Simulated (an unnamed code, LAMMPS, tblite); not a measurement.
# Wurtzite ZnO, volume per atom

Reference value: 11.89 Å³/atom (measured, 4 K, zero-point motion not removed; as tabulated in arXiv:1206.3780).

Q: What do ionic model lewis1985b, GFN1-xTB, PBE, rVV10, r²SCAN+rVV10 give, and how far is each from the reference?

A: 
| level (code) | value (Å³/atom) | difference (%) |
|---|---|---|
| ionic model lewis1985b (shell model, LAMMPS) | 11.47 | -3.5 |
| GFN1-xTB (tblite) | 15.51 | +30 |
| PBE (unnamed code) | 12.32 | +3.6 |
| rVV10 (unnamed code) | 12.40 | +4.3 |
| r²SCAN+rVV10 (unnamed code) | 11.70 | -1.6 |

Once the reference is moved by up to 1.0 % (a margin picked here for doubts on the reference and the settings, and for temperature and zero-point motion) and values within 0.3 % count as equal, the nearest can be r²SCAN+rVV10 (-1.6 %) or PBE (+3.6 %). Farthest off among them: GFN1-xTB (+30 %).

The reference isn't brought to a static lattice, while the calculations are for one, so the differences are not the levels' errors alone. A static lattice is as a rule a little smaller than the measured one.  GFN1-xTB: the cell moved over 20 % in volume from its start. GFN1-xTB: the relaxed crystal has almost no band gap (about 0.01 eV), though real ZnO is a semiconductor, so its volume belongs to a wrong electronic state. GFN1-xTB: the method was fitted mainly to molecules. GFN1-xTB: the run uses a supercell at the zone centre in place of a k mesh. Cutoffs differ between the levels. The unnamed code's density-functional and Hartree–Fock values are scalar-relativistic unless marked +SOC, with PAW data made under PBE.

The ionic model lewis1985b is used here with its parameters for octahedral cations, while zinc in wurtzite ZnO is tetrahedral, so it is outside its intended coordination. Empirical potentials are fitted to chosen data: where that held the value shown, agreement is built in, and what lay outside the fit can be far off.

Differences are worked out from the printed values.

The unnamed code is a quantum-chemistry and plane-wave program.
